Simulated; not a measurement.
# AlH₂− (singlet): one geometry, many settings at distance Al1–H2 = 1.697 Å, part 2 of 3

Gaussian basis; the settings change from run to run.

## 5. MRCISD+Q(relaxed)(6,5)/6-31++G**

The input, in.yaml:

```yaml
crystal:
  periodic: [false, false, false]
  atoms:
    - {symbol: Al, position_ang: [0.000000, -0.081048, 0.000000]}
    - {symbol: H, position_ang: [0.000000, 1.084792, -1.232881]}
    - {symbol: H, position_ang: [0.000000, 1.084792, 1.232880]}
basis:
  gaussian: {orbitals: "6-31++G**"}
total_charge: -1
correlation: {method: fic_mrcisd_q_relaxed, electrons: outside_noble_gas, active_space: {window: {electrons: 6, orbitals: 5}, states: [{multiplicity: 1, weights: [1, 1, 1, 1]}]}}
accuracy: high
scf: {lower_state_search: off}
```

Command:

```console
dft run in.yaml --threads 1 --pin off --events-out ev --progress --plain --max-ram 2393MiB
```

What it wrote:

```text
Functional definition: HF
  name "HF"
  cite "Fock, Z. Phys. 61, 126 (1930) doi:10.1007/BF01340294"
  parent pbe
  exchange = exact_x
  correlation = 0
these checks for a lower state are left out or cut short: stability, starts, cluster_reference, orbital_swaps, neighbouring_geometries, increment
613 factors; integrals over basis functions are off by at most 3.3e-9 eV
mean field evaluation 1: about -6612.2219 eV, gradient 7.6e0 eV
mean field evaluation 2: about -6612.2246 eV, gradient 7.6e0 eV
mean field evaluation 4: about -6612.7221 eV, gradient 6.9e-1 eV
mean field evaluation 8: about -6612.7320 eV, gradient 2.2e-3 eV
mean field -6612.73202170 eV, -243.0134195266 hartree, gradient 7.8e-8 eV, S^2 0.000000; 0 other end points of the search recorded, 0 dependent functions left out
reference -6612.73202170 eV, -243.0134195266 hartree; 8, 8 occupied and 27, 27 virtual orbitals, 613 factors
state -6612.70337932 eV, -243.0123669388 hartree
state -6610.97564463 eV, -242.9488738600 hartree
state -6610.05253628 eV, -242.9149502539 hartree
state -6608.59284730 eV, -242.8613076733 hartree
contracted CI cycle   1: correlation 0.00000000 eV, 0.0000000000 hartree, residual 1.12e1 eV
contracted CI cycle   2: correlation -2.27042255 eV, -0.0834364897 hartree, residual 2.27e0 eV
contracted CI cycle   3: correlation -2.42363925 eV, -0.0890670996 hartree, residual 8.79e-1 eV
contracted CI cycle   4: correlation -2.43881059 eV, -0.0896246363 hartree, residual 2.94e-1 eV
contracted CI cycle   5: correlation -2.44169306 eV, -0.0897305650 hartree, residual 1.24e-1 eV
contracted CI cycle   6: correlation -2.44204184 eV, -0.0897433823 hartree, residual 4.00e-2 eV
contracted CI cycle   7: correlation -2.44209459 eV, -0.0897453210 hartree, residual 1.78e-2 eV
contracted CI cycle   8: correlation -2.44210209 eV, -0.0897455965 hartree, residual 5.49e-3 eV
contracted CI cycle   9: correlation -2.44210293 eV, -0.0897456275 hartree, residual 2.10e-3 eV
contracted CI cycle  10: correlation -2.44210305 eV, -0.0897456319 hartree, residual 6.64e-4 eV
contracted CI cycle  11: correlation -2.44210307 eV, -0.0897456324 hartree, residual 2.25e-4 eV
contracted CI cycle  12: correlation -2.44210307 eV, -0.0897456324 hartree, residual 8.07e-5 eV
contracted CI cycle  13: correlation -2.44210307 eV, -0.0897456325 hartree, residual 2.58e-5 eV
contracted CI cycle  14: correlation -2.44210307 eV, -0.0897456325 hartree, residual 9.38e-6 eV
contracted CI cycle  15: correlation -2.44210307 eV, -0.0897456325 hartree, residual 3.34e-6 eV
contracted CI cycle  16: correlation -2.44210307 eV, -0.0897456325 hartree, residual 1.10e-6 eV
contracted CI cycle  17: correlation -2.44210307 eV, -0.0897456325 hartree, residual 3.77e-7 eV
state -6612.70337932 eV, -243.0123669388 hartree; corrected -6615.34660750 eV, -243.1095037828 hartree
contracted CI cycle   1: correlation -0.00000000 eV, -0.0000000000 hartree, residual 1.08e1 eV
contracted CI cycle   2: correlation -2.26285822 eV, -0.0831585058 hartree, residual 2.37e0 eV
contracted CI cycle   3: correlation -2.42130039 eV, -0.0889811482 hartree, residual 7.68e-1 eV
contracted CI cycle   4: correlation -2.43367410 eV, -0.0894358735 hartree, residual 2.43e-1 eV
contracted CI cycle   5: correlation -2.43563892 eV, -0.0895080792 hartree, residual 9.94e-2 eV
contracted CI cycle   6: correlation -2.43586624 eV, -0.0895164332 hartree, residual 3.26e-2 eV
contracted CI cycle   7: correlation -2.43590397 eV, -0.0895178199 hartree, residual 1.59e-2 eV
contracted CI cycle   8: correlation -2.43591168 eV, -0.0895181032 hartree, residual 5.76e-3 eV
contracted CI cycle   9: correlation -2.43591268 eV, -0.0895181398 hartree, residual 2.14e-3 eV
contracted CI cycle  10: correlation -2.43591283 eV, -0.0895181453 hartree, residual 1.02e-3 eV
contracted CI cycle  11: correlation -2.43591286 eV, -0.0895181465 hartree, residual 3.70e-4 eV
contracted CI cycle  12: correlation -2.43591286 eV, -0.0895181466 hartree, residual 1.36e-4 eV
contracted CI cycle  13: correlation -2.43591286 eV, -0.0895181467 hartree, residual 5.31e-5 eV
contracted CI cycle  14: correlation -2.43591286 eV, -0.0895181467 hartree, residual 2.23e-5 eV
contracted CI cycle  15: correlation -2.43591286 eV, -0.0895181467 hartree, residual 8.56e-6 eV
contracted CI cycle  16: correlation -2.43591286 eV, -0.0895181467 hartree, residual 3.64e-6 eV
contracted CI cycle  17: correlation -2.43591286 eV, -0.0895181467 hartree, residual 1.69e-6 eV
contracted CI cycle  18: correlation -2.43591286 eV, -0.0895181467 hartree, residual 7.85e-7 eV
state -6610.97564463 eV, -242.9488738600 hartree; corrected -6613.62044890 eV, -243.0460686240 hartree
contracted CI cycle   1: correlation -0.00000000 eV, -0.0000000000 hartree, residual 1.06e1 eV
contracted CI cycle   2: correlation -2.10075971 eV, -0.0772014955 hartree, residual 2.33e0 eV
contracted CI cycle   3: correlation -2.03101429 eV, -0.0746383986 hartree, residual 3.59e0 eV
contracted CI cycle   4: correlation -2.12368457 eV, -0.0780439684 hartree, residual 2.13e0 eV
contracted CI cycle   5: correlation -2.21471707 eV, -0.0813893510 hartree, residual 6.40e-1 eV
contracted CI cycle   6: correlation -2.21980173 eV, -0.0815762091 hartree, residual 4.45e-1 eV
contracted CI cycle   7: correlation -2.21978380 eV, -0.0815755502 hartree, residual 4.27e-1 eV
contracted CI cycle   8: correlation -2.22375166 eV, -0.0817213660 hartree, residual 2.41e-1 eV
contracted CI cycle   9: correlation -2.22550525 eV, -0.0817858094 hartree, residual 1.80e-1 eV
contracted CI cycle  10: correlation -2.22552396 eV, -0.0817864969 hartree, residual 1.42e-1 eV
contracted CI cycle  11: correlation -2.22537439 eV, -0.0817810003 hartree, residual 1.05e-1 eV
contracted CI cycle  12: correlation -2.22568664 eV, -0.0817924756 hartree, residual 6.33e-2 eV
contracted CI cycle  13: correlation -2.22536250 eV, -0.0817805635 hartree, residual 2.62e-1 eV
contracted CI cycle  14: correlation -2.22562399 eV, -0.0817901731 hartree, residual 2.00e-1 eV
contracted CI cycle  15: correlation -2.22581640 eV, -0.0817972440 hartree, residual 2.97e-2 eV
contracted CI cycle  16: correlation -2.22583351 eV, -0.0817978729 hartree, residual 2.16e-2 eV
contracted CI cycle  17: correlation -2.22583211 eV, -0.0817978214 hartree, residual 1.83e-2 eV
contracted CI cycle  18: correlation -2.22583795 eV, -0.0817980361 hartree, residual 1.16e-2 eV
contracted CI cycle  19: correlation -2.22584114 eV, -0.0817981533 hartree, residual 5.26e-3 eV
contracted CI cycle  20: correlation -2.22584118 eV, -0.0817981546 hartree, residual 4.15e-3 eV
contracted CI cycle  21: correlation -2.22584117 eV, -0.0817981541 hartree, residual 4.12e-3 eV
contracted CI cycle  22: correlation -2.22584156 eV, -0.0817981685 hartree, residual 1.73e-3 eV
contracted CI cycle  23: correlation -2.22584175 eV, -0.0817981755 hartree, residual 3.73e-3 eV
contracted CI cycle  24: correlation -2.22584151 eV, -0.0817981666 hartree, residual 8.16e-3 eV
contracted CI cycle  25: correlation -2.22584164 eV, -0.0817981714 hartree, residual 6.11e-4 eV
contracted CI cycle  26: correlation -2.22584164 eV, -0.0817981717 hartree, residual 4.90e-4 eV
contracted CI cycle  27: correlation -2.22584164 eV, -0.0817981716 hartree, residual 4.72e-4 eV
contracted CI cycle  28: correlation -2.22584165 eV, -0.0817981718 hartree, residual 2.40e-4 eV
contracted CI cycle  29: correlation -2.22584165 eV, -0.0817981718 hartree, residual 1.02e-4 eV
contracted CI cycle  30: correlation -2.22584165 eV, -0.0817981718 hartree, residual 8.68e-5 eV
contracted CI cycle  31: correlation -2.22584165 eV, -0.0817981718 hartree, residual 8.76e-5 eV
contracted CI cycle  32: correlation -2.22584165 eV, -0.0817981718 hartree, residual 4.06e-5 eV
contracted CI cycle  33: correlation -2.22584165 eV, -0.0817981718 hartree, residual 3.26e-5 eV
contracted CI cycle  34: correlation -2.22584165 eV, -0.0817981718 hartree, residual 1.19e-4 eV
contracted CI cycle  35: correlation -2.22584165 eV, -0.0817981718 hartree, residual 1.81e-5 eV
contracted CI cycle  36: correlation -2.22584165 eV, -0.0817981718 hartree, residual 1.47e-5 eV
contracted CI cycle  37: correlation -2.22584165 eV, -0.0817981718 hartree, residual 3.84e-5 eV
contracted CI cycle  38: correlation -2.22584165 eV, -0.0817981718 hartree, residual 1.09e-5 eV
contracted CI cycle  39: correlation -2.22584165 eV, -0.0817981718 hartree, residual 4.02e-6 eV
contracted CI cycle  40: correlation -2.22584165 eV, -0.0817981718 hartree, residual 8.93e-6 eV
contracted CI cycle  41: correlation -2.22584165 eV, -0.0817981718 hartree, residual 5.65e-6 eV
contracted CI cycle  42: correlation -2.22584165 eV, -0.0817981718 hartree, residual 1.60e-6 eV
contracted CI cycle  43: correlation -2.22584165 eV, -0.0817981718 hartree, residual 8.44e-7 eV
contracted CI cycle  44: correlation -2.22584165 eV, -0.0817981718 hartree, residual 2.06e-6 eV
contracted CI cycle  45: correlation -2.22584165 eV, -0.0817981718 hartree, residual 7.75e-7 eV
state -6610.05253628 eV, -242.9149502539 hartree; corrected -6612.46670601 eV, -243.0036693549 hartree
contracted CI cycle   1: correlation 0.00000000 eV, 0.0000000000 hartree, residual 1.05e1 eV
contracted CI cycle   2: correlation -2.46007097 eV, -0.0904059406 hartree, residual 2.52e0 eV
contracted CI cycle   3: correlation -2.62206781 eV, -0.0963592147 hartree, residual 8.18e-1 eV
contracted CI cycle   4: correlation -2.63979158 eV, -0.0970105511 hartree, residual 3.62e-1 eV
contracted CI cycle   5: correlation -2.64625862 eV, -0.0972482105 hartree, residual 6.73e-1 eV
contracted CI cycle   6: correlation -2.64700618 eV, -0.0972756828 hartree, residual 5.12e-1 eV
contracted CI cycle   7: correlation -2.64474332 eV, -0.0971925242 hartree, residual 1.03e-1 eV
contracted CI cycle   8: correlation -2.64516130 eV, -0.0972078849 hartree, residual 7.49e-2 eV
contracted CI cycle   9: correlation -2.64539961 eV, -0.0972166427 hartree, residual 4.96e-2 eV
contracted CI cycle  10: correlation -2.64557130 eV, -0.0972229522 hartree, residual 6.27e-2 eV
contracted CI cycle  11: correlation -2.64592442 eV, -0.0972359289 hartree, residual 1.03e-1 eV
contracted CI cycle  12: correlation -2.64586628 eV, -0.0972337925 hartree, residual 2.43e-1 eV
contracted CI cycle  13: correlation -2.64589231 eV, -0.0972347491 hartree, residual 1.40e-1 eV
contracted CI cycle  14: correlation -2.64467254 eV, -0.0971899231 hartree, residual 1.51e-1 eV
contracted CI cycle  15: correlation -2.64511963 eV, -0.0972063535 hartree, residual 4.41e-2 eV
contracted CI cycle  16: correlation -2.64519989 eV, -0.0972093029 hartree, residual 2.24e-2 eV
contracted CI cycle  17: correlation -2.64521165 eV, -0.0972097351 hartree, residual 2.13e-2 eV
contracted CI cycle  18: correlation -2.64512851 eV, -0.0972066797 hartree, residual 1.67e-1 eV
contracted CI cycle  19: correlation -2.64521869 eV, -0.0972099937 hartree, residual 8.50e-3 eV
contracted CI cycle  20: correlation -2.64522122 eV, -0.0972100867 hartree, residual 5.81e-3 eV
contracted CI cycle  21: correlation -2.64522278 eV, -0.0972101442 hartree, residual 4.62e-3 eV
contracted CI cycle  22: correlation -2.64522379 eV, -0.0972101812 hartree, residual 3.61e-3 eV
contracted CI cycle  23: correlation -2.64522486 eV, -0.0972102206 hartree, residual 6.62e-3 eV
contracted CI cycle  24: correlation -2.64523640 eV, -0.0972106447 hartree, residual 2.62e-1 eV
contracted CI cycle  25: correlation -2.64522435 eV, -0.0972102020 hartree, residual 1.52e-3 eV
contracted CI cycle  26: correlation -2.64522443 eV, -0.0972102049 hartree, residual 7.29e-4 eV
contracted CI cycle  27: correlation -2.64522445 eV, -0.0972102054 hartree, residual 3.35e-4 eV
contracted CI cycle  28: correlation -2.64522445 eV, -0.0972102056 hartree, residual 3.11e-4 eV
contracted CI cycle  29: correlation -2.64522445 eV, -0.0972102056 hartree, residual 1.78e-4 eV
contracted CI cycle  30: correlation -2.64522445 eV, -0.0972102056 hartree, residual 1.43e-4 eV
contracted CI cycle  31: correlation -2.64522445 eV, -0.0972102057 hartree, residual 2.19e-4 eV
contracted CI cycle  32: correlation -2.64522448 eV, -0.0972102065 hartree, residual 1.62e-3 eV
contracted CI cycle  33: correlation -2.64522445 eV, -0.0972102054 hartree, residual 2.72e-4 eV
contracted CI cycle  34: correlation -2.64522445 eV, -0.0972102055 hartree, residual 1.25e-4 eV
contracted CI cycle  35: correlation -2.64522445 eV, -0.0972102055 hartree, residual 1.24e-4 eV
contracted CI cycle  36: correlation -2.64522445 eV, -0.0972102055 hartree, residual 1.54e-4 eV
contracted CI cycle  37: correlation -2.64522445 eV, -0.0972102055 hartree, residual 3.62e-5 eV
contracted CI cycle  38: correlation -2.64522445 eV, -0.0972102055 hartree, residual 1.53e-5 eV
contracted CI cycle  39: correlation -2.64522445 eV, -0.0972102055 hartree, residual 7.70e-6 eV
contracted CI cycle  40: correlation -2.64522445 eV, -0.0972102055 hartree, residual 6.79e-6 eV
contracted CI cycle  41: correlation -2.64522445 eV, -0.0972102055 hartree, residual 9.05e-6 eV
contracted CI cycle  42: correlation -2.64522445 eV, -0.0972102055 hartree, residual 3.16e-6 eV
contracted CI cycle  43: correlation -2.64522445 eV, -0.0972102055 hartree, residual 1.46e-6 eV
contracted CI cycle  44: correlation -2.64522445 eV, -0.0972102055 hartree, residual 9.26e-7 eV
contracted CI cycle  45: correlation -2.64522445 eV, -0.0972102055 hartree, residual 8.46e-7 eV
contracted CI cycle  46: correlation -2.64522445 eV, -0.0972102055 hartree, residual 1.53e-6 eV
contracted CI cycle  47: correlation -2.64522445 eV, -0.0972102055 hartree, residual 1.31e-6 eV
contracted CI cycle  48: correlation -2.64522445 eV, -0.0972102055 hartree, residual 4.38e-7 eV
contracted CI cycle  49: correlation -2.64522445 eV, -0.0972102055 hartree, residual 5.48e-7 eV
contracted CI cycle  50: correlation -2.64522445 eV, -0.0972102055 hartree, residual 9.89e-7 eV
contracted CI cycle  51: correlation -2.64522445 eV, -0.0972102055 hartree, residual 4.95e-6 eV
contracted CI cycle  52: correlation -2.64522445 eV, -0.0972102055 hartree, residual 6.58e-7 eV
contracted CI cycle  53: correlation -2.64522445 eV, -0.0972102055 hartree, residual 5.95e-7 eV
contracted CI cycle  54: correlation -2.64522445 eV, -0.0972102055 hartree, residual 8.38e-7 eV
contracted CI cycle  55: correlation -2.64522445 eV, -0.0972102055 hartree, residual 3.28e-7 eV
contracted CI cycle  56: correlation -2.64522445 eV, -0.0972102055 hartree, residual 2.12e-7 eV
contracted CI cycle  57: correlation -2.64522445 eV, -0.0972102055 hartree, residual 1.25e-7 eV
contracted CI cycle  58: correlation -2.64522445 eV, -0.0972102055 hartree, residual 1.12e-7 eV
contracted CI cycle  59: correlation -2.64522445 eV, -0.0972102055 hartree, residual 3.55e-7 eV
contracted CI cycle  60: correlation -2.64522445 eV, -0.0972102055 hartree, residual 4.97e-8 eV
contracted CI cycle  61: correlation -2.64522445 eV, -0.0972102055 hartree, residual 2.07e-8 eV
contracted CI cycle  62: correlation -2.64522445 eV, -0.0972102055 hartree, residual 1.10e-8 eV
state -6608.59284730 eV, -242.8613076733 hartree; corrected -6611.68065376 eV, -242.9747824676 hartree
Total energy: -6613.27860404 eV, -243.0335060574 hartree
Checks for a lower state left out: stability, starts, cluster_reference, orbital_swaps, neighbouring_geometries, increment
```

It took 2.4 s on 1 thread of Arm Neoverse V1, shared host.

From the report: 52 determinants; active occupations (of the averaged states) 2.00, 1.99, 1.01, 0.75, 0.25.

(Continued in part 3 of 3.)
